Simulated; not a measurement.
# CHAl (triplet): one geometry, many settings at scale of all distances = 2.017, part 2 of 2

Gaussian basis; the settings change from run to run. The steps go on from the part before.

## (6) MRCISD+Q(6,7)/6-31G

The input, in.yaml:

```yaml
crystal:
  periodic: [false, false, false]
  atoms:
    - {symbol: Al, position_ang: [0.000000, 0.000000, 0.211987]}
    - {symbol: C, position_ang: [0.000000, 0.000000, -3.652989]}
    - {symbol: H, position_ang: [0.000000, 0.000000, 3.441002]}
basis:
  gaussian: {orbitals: 6-31G, fitting: {mean_field: def2-universal-jkfit}}
magnetization: {spin_polarized: false, initial_magnetization: 2}
hamiltonian: {pseudopotentials: {relativity: scalar}}
correlation: {method: fic_mrcisd_q, electrons: all, active_space: {window: {electrons: 6, orbitals: 7}, states: [{multiplicity: 3, weights: [1, 0.5, 1, 1]}, {multiplicity: 5, weights: [1]}]}}
accuracy: high
scf: {lower_state_search: off}
```

On the command line:

```console
> dft run in.yaml --threads 1 --pin off --events-out ev --progress --plain --max-ram 2393MiB
```

Output:

```text
Functional definition: HF
  name "HF"
  cite "Fock, Z. Phys. 61, 126 (1930) doi:10.1007/BF01340294"
  parent pbe
  exchange = exact_x
  correlation = 0
these checks for a lower state are left out or cut short: stability, starts, cluster_reference, orbital_swaps, neighbouring_geometries, increment
221 factors; integrals over basis functions are off by at most 1.7e-1 eV
mean field evaluation 1: about -7627.7920 eV, gradient 1.3e1 eV
mean field evaluation 2: about -7621.9865 eV, gradient 2.5e1 eV
mean field evaluation 4: about -7629.6873 eV, gradient 6.0e0 eV
mean field evaluation 8: about -7630.2866 eV, gradient 3.1e-1 eV
mean field -7630.28855019 eV, -280.4079322241 hartree, gradient 3.2e-8 eV, S^2 2.000000; 0 other end points of the search recorded, 0 dependent functions left out
reference -7630.28855019 eV, -280.4079322241 hartree; 11, 9 occupied and 13, 15 virtual orbitals, 221 factors
state -7632.08274996 eV, -280.4738678496 hartree
state -7631.74175472 eV, -280.4613365055 hartree
state -7631.70358305 eV, -280.4599337226 hartree
state -7631.63519097 eV, -280.4574203600 hartree
contracted CI cycle   1: correlation 0.00000000 eV, 0.0000000000 hartree, residual 8.92e0 eV
contracted CI cycle   2: correlation -1.41448811 eV, -0.0519814794 hartree, residual 2.67e0 eV
contracted CI cycle   3: correlation -1.50349720 eV, -0.0552525031 hartree, residual 6.87e-1 eV
contracted CI cycle   4: correlation -1.51038729 eV, -0.0555057091 hartree, residual 1.56e-1 eV
contracted CI cycle   5: correlation -1.51074637 eV, -0.0555189051 hartree, residual 3.96e-2 eV
contracted CI cycle   6: correlation -1.51077949 eV, -0.0555201222 hartree, residual 1.94e-2 eV
contracted CI cycle   7: correlation -1.51079758 eV, -0.0555207870 hartree, residual 1.75e-2 eV
contracted CI cycle   8: correlation -1.51080831 eV, -0.0555211813 hartree, residual 1.26e-2 eV
contracted CI cycle   9: correlation -1.51081134 eV, -0.0555212928 hartree, residual 4.99e-3 eV
contracted CI cycle  10: correlation -1.51081192 eV, -0.0555213139 hartree, residual 2.45e-3 eV
contracted CI cycle  11: correlation -1.51081203 eV, -0.0555213179 hartree, residual 9.25e-4 eV
contracted CI cycle  12: correlation -1.51081204 eV, -0.0555213185 hartree, residual 3.54e-4 eV
contracted CI cycle  13: correlation -1.51081204 eV, -0.0555213186 hartree, residual 1.64e-4 eV
contracted CI cycle  14: correlation -1.51081205 eV, -0.0555213186 hartree, residual 1.11e-4 eV
contracted CI cycle  15: correlation -1.51081205 eV, -0.0555213186 hartree, residual 6.56e-5 eV
contracted CI cycle  16: correlation -1.51081205 eV, -0.0555213186 hartree, residual 3.81e-5 eV
contracted CI cycle  17: correlation -1.51081205 eV, -0.0555213186 hartree, residual 2.38e-5 eV
contracted CI cycle  18: correlation -1.51081205 eV, -0.0555213186 hartree, residual 1.09e-5 eV
state -7632.08274996 eV, -280.4738678496 hartree; corrected -7633.67244834 eV, -280.5322881876 hartree
contracted CI cycle   1: correlation 0.00000000 eV, 0.0000000000 hartree, residual 8.77e0 eV
contracted CI cycle   2: correlation -1.31739191 eV, -0.0484132597 hartree, residual 2.73e0 eV
contracted CI cycle   3: correlation -1.39747796 eV, -0.0513563679 hartree, residual 7.45e-1 eV
contracted CI cycle   4: correlation -1.40462810 eV, -0.0516191305 hartree, residual 1.80e-1 eV
contracted CI cycle   5: correlation -1.40568328 eV, -0.0516579078 hartree, residual 1.44e-1 eV
contracted CI cycle   6: correlation -1.40686063 eV, -0.0517011744 hartree, residual 1.54e-1 eV
contracted CI cycle   7: correlation -1.40722215 eV, -0.0517144603 hartree, residual 5.12e-2 eV
contracted CI cycle   8: correlation -1.40731511 eV, -0.0517178764 hartree, residual 4.05e-2 eV
contracted CI cycle   9: correlation -1.40735390 eV, -0.0517193018 hartree, residual 2.44e-2 eV
contracted CI cycle  10: correlation -1.40736591 eV, -0.0517197433 hartree, residual 1.10e-2 eV
contracted CI cycle  11: correlation -1.40736800 eV, -0.0517198199 hartree, residual 4.84e-3 eV
contracted CI cycle  12: correlation -1.40736853 eV, -0.0517198394 hartree, residual 2.63e-3 eV
contracted CI cycle  13: correlation -1.40736876 eV, -0.0517198480 hartree, residual 2.16e-3 eV
contracted CI cycle  14: correlation -1.40736886 eV, -0.0517198517 hartree, residual 1.20e-3 eV
contracted CI cycle  15: correlation -1.40736890 eV, -0.0517198532 hartree, residual 9.07e-4 eV
contracted CI cycle  16: correlation -1.40736892 eV, -0.0517198540 hartree, residual 6.64e-4 eV
contracted CI cycle  17: correlation -1.40736893 eV, -0.0517198543 hartree, residual 3.25e-4 eV
contracted CI cycle  18: correlation -1.40736893 eV, -0.0517198544 hartree, residual 1.39e-4 eV
contracted CI cycle  19: correlation -1.40736894 eV, -0.0517198544 hartree, residual 9.23e-5 eV
contracted CI cycle  20: correlation -1.40736894 eV, -0.0517198544 hartree, residual 6.66e-5 eV
contracted CI cycle  21: correlation -1.40736894 eV, -0.0517198544 hartree, residual 4.15e-5 eV
contracted CI cycle  22: correlation -1.40736894 eV, -0.0517198544 hartree, residual 2.42e-5 eV
state -7631.74175472 eV, -280.4613365055 hartree; corrected -7633.21960053 eV, -280.5156463376 hartree
contracted CI cycle   1: correlation 0.00000000 eV, 0.0000000000 hartree, residual 8.76e0 eV
contracted CI cycle   2: correlation -1.31534663 eV, -0.0483380971 hartree, residual 2.73e0 eV
contracted CI cycle   3: correlation -1.39467331 eV, -0.0512532989 hartree, residual 7.44e-1 eV
contracted CI cycle   4: correlation -1.40152508 eV, -0.0515050966 hartree, residual 1.70e-1 eV
contracted CI cycle   5: correlation -1.40231203 eV, -0.0515340166 hartree, residual 1.13e-1 eV
contracted CI cycle   6: correlation -1.40313061 eV, -0.0515640987 hartree, residual 1.41e-1 eV
contracted CI cycle   7: correlation -1.40345671 eV, -0.0515760829 hartree, residual 5.25e-2 eV
contracted CI cycle   8: correlation -1.40357860 eV, -0.0515805623 hartree, residual 5.12e-2 eV
contracted CI cycle   9: correlation -1.40366726 eV, -0.0515838205 hartree, residual 4.43e-2 eV
contracted CI cycle  10: correlation -1.40371315 eV, -0.0515855067 hartree, residual 2.27e-2 eV
contracted CI cycle  11: correlation -1.40372840 eV, -0.0515860671 hartree, residual 1.71e-2 eV
contracted CI cycle  12: correlation -1.40373556 eV, -0.0515863303 hartree, residual 9.99e-3 eV
contracted CI cycle  13: correlation -1.40373806 eV, -0.0515864223 hartree, residual 5.66e-3 eV
contracted CI cycle  14: correlation -1.40373861 eV, -0.0515864425 hartree, residual 2.46e-3 eV
contracted CI cycle  15: correlation -1.40373877 eV, -0.0515864485 hartree, residual 1.69e-3 eV
contracted CI cycle  16: correlation -1.40373885 eV, -0.0515864514 hartree, residual 1.09e-3 eV
contracted CI cycle  17: correlation -1.40373888 eV, -0.0515864523 hartree, residual 5.59e-4 eV
contracted CI cycle  18: correlation -1.40373889 eV, -0.0515864526 hartree, residual 4.45e-4 eV
contracted CI cycle  19: correlation -1.40373889 eV, -0.0515864528 hartree, residual 3.38e-4 eV
contracted CI cycle  20: correlation -1.40373890 eV, -0.0515864529 hartree, residual 1.60e-4 eV
contracted CI cycle  21: correlation -1.40373890 eV, -0.0515864529 hartree, residual 1.08e-4 eV
contracted CI cycle  22: correlation -1.40373890 eV, -0.0515864529 hartree, residual 6.69e-5 eV
contracted CI cycle  23: correlation -1.40373890 eV, -0.0515864529 hartree, residual 3.96e-5 eV
contracted CI cycle  24: correlation -1.40373890 eV, -0.0515864529 hartree, residual 2.44e-5 eV
contracted CI cycle  25: correlation -1.40373890 eV, -0.0515864529 hartree, residual 1.57e-5 eV
contracted CI cycle  26: correlation -1.40373890 eV, -0.0515864529 hartree, residual 6.53e-6 eV
state -7631.70358305 eV, -280.4599337226 hartree; corrected -7633.17643614 eV, -280.5140600754 hartree
contracted CI cycle   1: correlation 0.00000000 eV, 0.0000000000 hartree, residual 8.79e0 eV
contracted CI cycle   2: correlation -1.38526608 eV, -0.0509075896 hartree, residual 2.71e0 eV
contracted CI cycle   3: correlation -1.46918245 eV, -0.0539914593 hartree, residual 7.35e-1 eV
contracted CI cycle   4: correlation -1.47547431 eV, -0.0542226809 hartree, residual 1.44e-1 eV
contracted CI cycle   5: correlation -1.47576249 eV, -0.0542332713 hartree, residual 2.92e-2 eV
contracted CI cycle   6: correlation -1.47577552 eV, -0.0542337500 hartree, residual 1.17e-2 eV
contracted CI cycle   7: correlation -1.47577905 eV, -0.0542338797 hartree, residual 6.81e-3 eV
contracted CI cycle   8: correlation -1.47578147 eV, -0.0542339689 hartree, residual 8.15e-3 eV
contracted CI cycle   9: correlation -1.47578305 eV, -0.0542340269 hartree, residual 4.93e-3 eV
contracted CI cycle  10: correlation -1.47578368 eV, -0.0542340500 hartree, residual 2.97e-3 eV
contracted CI cycle  11: correlation -1.47578383 eV, -0.0542340554 hartree, residual 1.37e-3 eV
contracted CI cycle  12: correlation -1.47578386 eV, -0.0542340565 hartree, residual 5.64e-4 eV
contracted CI cycle  13: correlation -1.47578387 eV, -0.0542340567 hartree, residual 2.62e-4 eV
contracted CI cycle  14: correlation -1.47578387 eV, -0.0542340568 hartree, residual 1.21e-4 eV
contracted CI cycle  15: correlation -1.47578387 eV, -0.0542340568 hartree, residual 5.08e-5 eV
contracted CI cycle  16: correlation -1.47578387 eV, -0.0542340568 hartree, residual 2.23e-5 eV
contracted CI cycle  17: correlation -1.47578387 eV, -0.0542340568 hartree, residual 1.63e-5 eV
contracted CI cycle  18: correlation -1.47578387 eV, -0.0542340568 hartree, residual 1.30e-5 eV
contracted CI cycle  19: correlation -1.47578387 eV, -0.0542340568 hartree, residual 6.19e-6 eV
state -7631.63519097 eV, -280.4574203600 hartree; corrected -7633.18993979 eV, -280.5145563252 hartree
state -7631.74542193 eV, -280.4614712730 hartree
contracted CI cycle   1: correlation 0.00000000 eV, 0.0000000000 hartree, residual 8.77e0 eV
contracted CI cycle   2: correlation -1.31924973 eV, -0.0484815334 hartree, residual 2.73e0 eV
contracted CI cycle   3: correlation -1.40021389 eV, -0.0514569113 hartree, residual 7.58e-1 eV
contracted CI cycle   4: correlation -1.40809880 eV, -0.0517466763 hartree, residual 2.12e-1 eV
contracted CI cycle   5: correlation -1.41006400 eV, -0.0518188962 hartree, residual 2.22e-1 eV
contracted CI cycle   6: correlation -1.41228369 eV, -0.0519004682 hartree, residual 1.81e-1 eV
contracted CI cycle   7: correlation -1.41275388 eV, -0.0519177474 hartree, residual 5.58e-2 eV
contracted CI cycle   8: correlation -1.41287194 eV, -0.0519220862 hartree, residual 4.63e-2 eV
contracted CI cycle   9: correlation -1.41292505 eV, -0.0519240379 hartree, residual 2.96e-2 eV
contracted CI cycle  10: correlation -1.41294099 eV, -0.0519246237 hartree, residual 1.12e-2 eV
contracted CI cycle  11: correlation -1.41294432 eV, -0.0519247459 hartree, residual 7.74e-3 eV
contracted CI cycle  12: correlation -1.41294600 eV, -0.0519248076 hartree, residual 6.33e-3 eV
contracted CI cycle  13: correlation -1.41294696 eV, -0.0519248430 hartree, residual 3.96e-3 eV
contracted CI cycle  14: correlation -1.41294728 eV, -0.0519248548 hartree, residual 2.37e-3 eV
contracted CI cycle  15: correlation -1.41294742 eV, -0.0519248599 hartree, residual 1.64e-3 eV
contracted CI cycle  16: correlation -1.41294747 eV, -0.0519248619 hartree, residual 8.41e-4 eV
contracted CI cycle  17: correlation -1.41294748 eV, -0.0519248623 hartree, residual 3.17e-4 eV
contracted CI cycle  18: correlation -1.41294749 eV, -0.0519248624 hartree, residual 1.64e-4 eV
contracted CI cycle  19: correlation -1.41294749 eV, -0.0519248624 hartree, residual 8.54e-5 eV
contracted CI cycle  20: correlation -1.41294749 eV, -0.0519248624 hartree, residual 2.99e-5 eV
contracted CI cycle  21: correlation -1.41294749 eV, -0.0519248624 hartree, residual 1.41e-5 eV
state -7631.74542193 eV, -280.4614712730 hartree; corrected -7633.23525392 eV, -280.5162215887 hartree
Total energy: -7633.30752855 eV, -280.5188776324 hartree
Relativity: scalar
Checks for a lower state left out: stability, starts, cluster_reference, orbital_swaps, neighbouring_geometries, increment
```

Run time: 19 s. Hardware: 1 thread of Intel Xeon at 2.50GHz, shared host.

From the report: 304 determinants; active occupations (of the averaged states) 1.92, 1.09, 1.00, 1.00, 0.57, 0.25, 0.17.

## (7) NEVPT4(SD)(14,8)/6-31G

The input, in.yaml:

```yaml
crystal:
  periodic: [false, false, false]
  atoms:
    - {symbol: Al, position_ang: [0.000000, 0.000000, 0.211987]}
    - {symbol: C, position_ang: [0.000000, 0.000000, -3.652989]}
    - {symbol: H, position_ang: [0.000000, 0.000000, 3.441002]}
basis:
  gaussian: {orbitals: 6-31G}
magnetization: {spin_polarized: false, initial_magnetization: 2}
hamiltonian: {pseudopotentials: {relativity: scalar}}
correlation: {method: fic_nevpt4_sd, electrons: all, active_space: {window: {electrons: 14, orbitals: 8}}}
```

The command is unchanged.

Output, cut to the lines that bear on the results:

```text
Functional definition: HF
  name "HF"
  cite "Fock, Z. Phys. 61, 126 (1930) doi:10.1007/BF01340294"
  parent pbe
[...]
297 factors; integrals over basis functions are off by at most 3.2e-4 eV
[...]
mean field -7630.31746365 eV, -280.4089947740 hartree, gradient 2.1e-6 eV, S^2 2.000000; 16 other end points of the search recorded, 0 dependent functions left out
reference -7630.31746365 eV, -280.4089947740 hartree; 11, 9 occupied and 13, 15 virtual orbitals, 297 factors
state -7630.31746365 eV, -280.4089947740 hartree
state -7630.31746365 eV, -280.4089947740 hartree; corrected -7633.00252008 eV, -280.5076687781 hartree
state -7628.87716861 eV, -280.3560649079 hartree
state -7628.87716861 eV, -280.3560649079 hartree; corrected -7630.84012974 eV, -280.4282023989 hartree
state -7630.31746365 eV, -280.4089947740 hartree; corrected -7633.00252008 eV, -280.5076687781 hartree
WARN: 6 active orbitals are nearly empty or full. The corrections depend on them more than the energy does, and are more stable in an active space without them
Total energy: -7633.00252008 eV, -280.5076687781 hartree
Relativity: scalar
```

Wall time 22 s (1 thread of Intel Xeon at 2.50GHz, shared host).

From the report: 8 determinants; active occupations 2.00, 2.00, 2.00, 2.00, 2.00, 2.00, 1.00, 1.00. The report marks this result as in doubt.

## (8) CASCI(8,7)/6-31G*

The input, in.yaml:

```yaml
crystal:
  periodic: [false, false, false]
  atoms:
    - {symbol: Al, position_ang: [0.000000, 0.000000, 0.211987]}
    - {symbol: C, position_ang: [0.000000, 0.000000, -3.652989]}
    - {symbol: H, position_ang: [0.000000, 0.000000, 3.441002]}
basis:
  gaussian: {orbitals: "6-31G*"}
magnetization: {spin_polarized: false, initial_magnetization: 2}
correlation: {active_space: {window: {electrons: 8, orbitals: 7}, fixed_orbitals: true}}
output: {forces: true}
```

Same command.

Output, cut to the lines that bear on the results:

```text
Functional definition: HF
  name "HF"
  cite "Fock, Z. Phys. 61, 126 (1930) doi:10.1007/BF01340294"
  parent pbe
[...]
340 factors; integrals over basis functions are off by at most 5.4e-4 eV
[...]
mean field -7619.18802692 eV, -279.9999955180 hartree, gradient 1.4e-9 eV, S^2 2.000000; 16 other end points of the search recorded, 0 dependent functions left out
reference -7619.18802692 eV, -279.9999955180 hartree; 11, 9 occupied and 25, 27 virtual orbitals, 340 factors
state -7619.50874703 eV, -280.0117817650 hartree
[...]
Total energy: -7619.50874703 eV, -280.0117817650 hartree
Atom 0 at     0.000000     0.000000     0.211987 Å, force     0.000000    -0.000000     1.855904 eV/Å
Atom 1 at     0.000000     0.000000    -3.652989 Å, force    -0.000000     0.000000     0.009781 eV/Å
Atom 2 at     0.000000     0.000000     3.441002 Å, force     0.000000     0.000000    -1.865685 eV/Å
Dipole moment:    -0.000000    -0.000000    -1.233080 e Å
```

Run time: 8.5 s. Hardware: 1 thread of Intel Xeon at 2.50GHz, shared host.

From the report: 296 determinants; active occupations 2.00, 2.00, 1.95, 1.00, 1.00, 0.02, 0.02.

## (9) BCCD(T) on UHF/def2-mTZVP

The input, in.yaml:

```yaml
crystal:
  periodic: [false, false, false]
  atoms:
    - {symbol: Al, position_ang: [0.000000, 0.000000, 0.211987]}
    - {symbol: C, position_ang: [0.000000, 0.000000, -3.652989]}
    - {symbol: H, position_ang: [0.000000, 0.000000, 3.441002]}
basis:
  gaussian: {orbitals: def2-mTZVP}
magnetization: {spin_polarized: true, initial_magnetization: 2}
correlation: {method: bccd_t, electrons: outside_noble_gas, diis_vectors: 1}
```

Launched as before.

Output, cut to the lines that bear on the results:

```text
Functional definition: HF
  name "HF"
  cite "Fock, Z. Phys. 61, 126 (1930) doi:10.1007/BF01340294"
  parent pbe
[...]
402 factors; integrals over basis functions are off by at most 4.9e-4 eV
[...]
mean field -7621.15609048 eV, -280.0723205201 hartree, gradient 2.6e-6 eV, S^2 2.877041; 52 other end points of the search recorded, 0 dependent functions left out
[...]
reference -7621.15609048 eV, -280.0723205201 hartree; 5, 3 occupied and 33, 35 virtual orbitals, 402 factors
second order -2.31947600 eV of doubles, -0.00000000 eV of singles
cycle   1  -3.49797117 eV  change   -9.3e-2 eV  update   5.9e-2
[...]
cycle   7  -3.40344562 eV  change    1.4e-7 eV  update   2.3e-6
perturbative correction -0.12062208 eV, -0.0044327796 hartree
Total energy: -7624.68015818 eV, -280.2018276193 hartree
```

Wall time 1.8 min (1 thread of Intel Xeon at 2.50GHz, shared host).

From the report: ⟨S²⟩ of the determinant 2.877 (pure triplet: 2.00); correlation -3.5241 eV; largest double amplitude 0.26. The determinant is far from a pure spin state, so its energy mixes those of several spin states (harmless only where they are near-degenerate, as at dissociation).

## (10) CCSD on UHF/cc-pVDZ

Changes to in.yaml since step 9:

```diff
@@ -7,4 +7,4 @@
 basis:
-  gaussian: {orbitals: def2-mTZVP}
+  gaussian: {orbitals: cc-pVDZ}
 magnetization: {spin_polarized: true, initial_magnetization: 2}
-correlation: {method: bccd_t, electrons: outside_noble_gas, diis_vectors: 1}
+correlation: {method: ccsd, electrons: valence}
```

Same command.

Output, cut to the lines that bear on the results:

```text
Functional definition: HF
  name "HF"
  cite "Fock, Z. Phys. 61, 126 (1930) doi:10.1007/BF01340294"
  parent pbe
[...]
359 factors; integrals over basis functions are off by at most 5.8e-4 eV
[...]
mean field -7621.04740976 eV, -280.0683265771 hartree, gradient 4.5e-6 eV, S^2 2.892461; 50 other end points of the search recorded, 0 dependent functions left out
[...]
6 core orbitals not correlated: weight in the atoms' cores, before any rotation towards them, 1.000 or more for the frozen orbitals, at most 0.000 for the correlated occupied ones
reference -7621.04740976 eV, -280.0683265771 hartree; 5, 3 occupied and 26, 28 virtual orbitals, 359 factors
second order -2.36744678 eV of doubles, -0.00000000 eV of singles
cycle   1  -3.53797646 eV  change   -4.3e-6 eV  update   4.9e-6
[...]
cycle   4  -3.53798724 eV  change   -4.8e-7 eV  update   1.9e-6
Total energy: -7624.58539700 eV, -280.1983452100 hartree
```

It took 54 s on 1 thread of Intel Xeon at 2.50GHz, shared host.

From the report: ⟨S²⟩ of the determinant 2.892 (pure triplet: 2.00); correlation -3.5380 eV; T1 0.057; largest double amplitude 0.21. The determinant is far from a pure spin state, so its energy mixes those of several spin states (harmless only where they are near-degenerate, as at dissociation).

## (11) All runs side by side

Where basis and cores are those of an earlier FCI/6-31G run (-7622.5174 eV), and the state is the same kind, the miss against it is given. † marks a result that the program doubts.

```csv
level,correlated,functions,energy (eV),from FCI (meV),time
"MRCISD+Q(2,3)/STO-3G (relativity set) †",valence,15,-7536.3643,,9.5 s
BCCD on ROHF/6-31G (beside a point charge),outside noble gas,24,-7622.8714,,27 s
"CASSCF(8,5)/6-31G",,24,-7619.1307,3386.7,13 s
"CASCI(8,7)/STO-3G",,15,-7525.4895,,1.9 s
"MRCISD+Q(6,7)/6-31G (mean of several states, relativity set)",all,24,-7633.3075,,19 s
"NEVPT4(SD)(14,8)/6-31G (relativity set) †",all,24,-7633.0025,,22 s
"CASCI(8,7)/6-31G*",,36,-7619.5087,,8.5 s
BCCD(T) on UHF/def2-mTZVP,outside noble gas,44,-7624.6802,,1.8 min
CCSD on UHF/cc-pVDZ,valence,37,-7624.5854,,54 s
```

## (12) Results

What follows sums up all 2 parts.

| quantity | value |
| --- | --- |
| runs | 9 |
| quickest | CASCI(8,7)/STO-3G, 1.9 s |
| slowest | BCCD(T) on UHF/def2-mTZVP, 1.8 min |

**Reading.** Total energies in different bases, with other cores or another treatment of relativity can't be set against each other. BCCD(T) on UHF/def2-mTZVP took 56 times as long as CASCI(8,7)/STO-3G; the jobs differ in more than the method. Hartree-Fock, CASSCF and CASCI lack dynamic correlation by design.
